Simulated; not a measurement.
**SiH₄ (singlet): trial inputs and their diagnosis at distance H1–H2 along a hydrogen transfer = 1.202 Å**

2 inputs are run for SiH₄ (singlet) as typed; the log has to tell whether the result can be used and what must change.

The runs use an electronic-structure code, Gaussian basis; the settings change from run to run.

**1. The system**

The geometry derives from fragments relaxed apart (PBE0/def2-TZVP) and kept rigid, so it is no stationary point. A hydrogen atom is moved between rigid fragments.

5 atoms, charge 0, spin multiplicity 1.

Atoms are counted from 1 here; the program's logs count them from 0.

Bond lengths: H2–Si3 1.623 Å, Si3–H4 1.526 Å, Si3–H5 1.526 Å. Angles: H2–Si3–H4 113.7°, H2–Si3–H5 113.7°, H4–Si3–H5 91.2°.

**2. Input 1**

File in.yaml:

```yaml
crystal:
  periodic: [false, false, false]
  atoms:
    - {symbol: H, position_ang: [-2.723832, 0.054876, 0.000000]}
    - {symbol: H, position_ang: [-1.521832, 0.054876, 0.000000]}
    - {symbol: Si, position_ang: [0.101168, 0.054876, 0.000000]}
    - {symbol: H, position_ang: [0.713348, -0.819409, 1.090012]}
    - {symbol: H, position_ang: [0.713348, -0.819409, -1.090012]}
basis:
  gaussian: {orbitals: "6-31++G**"}
magnetization: {spin_polarized: false}
hamiltonian: {xc: {name: B3LYP}}
correlation: {method: mrci, electrons: all}
```

Started as:

```console
dft run in.yaml --threads 1 --pin off --events-out ev --progress --plain --max-ram 2393MiB
```

Log:

```text
Error: YAML parse error: error: line 13 column 23: unknown variant `mrci`, expected one of mp2, rpa, ccsd, ccsd_t, bccd, bccd_t, ccsdt, ccsdt_q, ccsdt_q_b, ccsdtq, fci, sc_nevpt2, fic_nevpt4_sd, fic_mrcisd_q, fic_mrcisd_q_relaxed
  --> <input>:13:23
   |
11 | magnetization: {spin_polarized: false}
12 | hamiltonian: {xc: {name: B3LYP}}
13 | correlation: {method: mrci, electrons: all}
   |                       ^ unknown variant `mrci`, expected one of mp2, rpa, ccsd, ccsd_t, bccd, bccd_t, ccsdt, ccsdt_q, ccsdt_q_b, ccsdtq, fci, sc_nevpt2, fic_nevpt4_sd, fic_mrcisd_q, fic_mrcisd_q_relaxed
```

Run time: 0.03 s. Hardware: 1 thread of Intel Xeon Platinum 8259CL at 2.50GHz, shared host.

Diagnosis: The run was refused. The method's name isn't one that the program knows. Cure: name one from the list in the message.

**3. Input 2**

File in.yaml:

```yaml
crystal:
  periodic: [false, false, false]
  atoms:
    - {symbol: H, position_ang: [-1.441452, 0.029040, 0.000000]}
    - {symbol: H, position_ang: [-0.805353, 0.029040, 0.000000]}
    - {symbol: Si, position_ang: [0.053538, 0.029040, 0.000000]}
    - {symbol: H, position_ang: [0.377504, -0.433631, 0.576834]}
    - {symbol: H, position_ang: [0.377504, -0.433631, -0.576834]}
basis:
  gaussian: {orbitals: aug-cc-pVDZ}
magnetization: {spin_polarized: false}
correlation: {method: ccsd_t, electrons: valence}
```

Launched as before.

Log, cut to the lines that bear on the results:

```text
Functional definition: HF
  name "HF"
  cite "Fock, Z. Phys. 61, 126 (1930) doi:10.1007/BF01340294"
  parent pbe
[...]
612 factors; integrals over basis functions are off by at most 4.1e-4 eV
[...]
mean field -7879.92492645 eV, -289.5818998422 hartree, gradient 3.1e-6 eV, S^2 0.000000; 0 other end points of the search recorded, 0 dependent functions left out
5 core orbitals not correlated: weight in the atoms' cores, before any rotation towards them, 0.999 or more for the frozen orbitals, at most 0.000 for the correlated occupied ones
reference -7879.92492645 eV, -289.5818998422 hartree; 4, 4 occupied and 54, 54 virtual orbitals, 612 factors
second order -3.90158555 eV of doubles, -0.00000000 eV of singles
cycle   1  -4.52335864 eV  change   -6.2e-1 eV  update   5.6e-2
[...]
cycle  10  -4.72943165 eV  change    1.3e-6 eV  update   5.9e-6
perturbative correction -0.10670758 eV, -0.0039214312 hartree
Total energy: -7884.76106568 eV, -289.7596246809 hartree
```

It took 1.1 s on 1 thread of Intel Xeon Platinum 8259CL at 2.50GHz, shared host.

What is wrong: The run converged, which proves nothing about the input. The coordinates are scaled by the bohr-ångström factor. The shortest distance is 0.64 Å, against 1.20 Å in the geometry of step 1. Its energy belongs to another geometry. Cure: restore the coordinates in ångström.

**4. How the runs ended**

```tsv
input	level	ended	cause	time
1	'mrci'/6-31++G**	refused	the method's name isn't one that the program knows	0.03 s
2	CCSD(T) on RHF/aug-cc-pVDZ	converged	the coordinates are scaled by the bohr-ångström factor	1.1 s
```

1 refused, 1 converged. The input that converges on a wrong geometry or spin is the dangerous one: no error points at it, so geometry and ⟨S²⟩ have to be checked.
